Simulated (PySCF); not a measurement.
**How good is the calculation?**

Atoms are numbered as in `[CH3:1][CH:2]([CH3:3])[CH:4]=[O:5]` (H(Xn): hydrogen on atom n).

The experiment to reproduce: δ ¹³C C2 41.1; C1/C3 15.5; δ ¹H H(C2) 2.39; H(C1)/H(C3) 1.13 ppm (measured; solution, not stated per compound (mostly CDCl3 or CCl4); Pretsch, Buehlmann, Badertscher, Structure Determination of Organic Compounds, 4th ed. (2009)).
δ ¹⁷O O5 580.7 ppm (measured; liquid, neat, 295 K; 17O NMR survey of organic solvents and oxofluorinated compounds, PMC5915748).

[PySCF 2.14: shielding tensors at PBE0/pcSseg-1 (GIAO); geometry: GFN2-xTB; fast rotation and ring inversion assumed for equivalent nuclei; one conformer; no relativistic terms; no solvent model]

Q: Set the calculated values beside the experiment.

A: 
Reference values: measured (solution, not stated per compound (mostly CDCl3 or CCl4); Pretsch, Buehlmann, Badertscher, Structure Determination of Organic Compounds, 4th ed. (2009)).
```tsv
atoms	quantity	reference	computed	computed, scaled
C2	δ ¹³C	41.1	44.9	41.6
C1/C3	δ ¹³C	15.5	18.1	15.4
H(C2)	δ ¹H	2.39	2.11	2.08
H(C1)/H(C3)	δ ¹H	1.13	1.09	1.12
```

Reference values: measured (liquid, neat, 295 K; 17O NMR survey of organic solvents and oxofluorinated compounds, PMC5915748).
```tsv
atoms	quantity	reference	computed	computed, scaled
O5	δ ¹⁷O vs D2O (external)	580.7	–	587.6
```

Computed shifts are σ(ref) − σ with the named reference compound (TMS for H and C) calculated as an isolated molecule at the same level. The measured values may be among those fitted. Scaled to experiment by linear calibration (H and C: mostly CDCl3 data, vs TMS): ¹³C (scatter 2.1 ppm rms, 2.3 ppm with the 13 outliers that the fit left out); ¹H (scatter 0.17 ppm rms, 0.18 ppm with the 4 outliers that the fit left out); ¹⁷O (scatter 10.7 ppm rms, 12.2 ppm with the 3 outliers that the fit left out vs liquid water, solution or neat liquid). A few per cent of atoms miss by over 2 rms, more outside the fitted compound classes.

Q: How far are the unscaled ¹³C shifts from the references?

A: Mean signed difference +3.20 ppm, mean absolute 3.20 ppm over 2 comparisons; the largest is +3.8 ppm at C2 (sp3 CH α to a carbonyl).

Q: How far are the unscaled ¹H shifts from the references?

A: Mean signed difference -0.16 ppm, mean absolute 0.16 ppm over 2 comparisons; the largest is -0.28 ppm at H(C2) (hydrogen on an sp3 CH α to a carbonyl).

The PBE0/pcSseg-1 NMR shielding run behind this (13 atoms in its input) took 13 s (wall time) on one thread (processor not recorded).
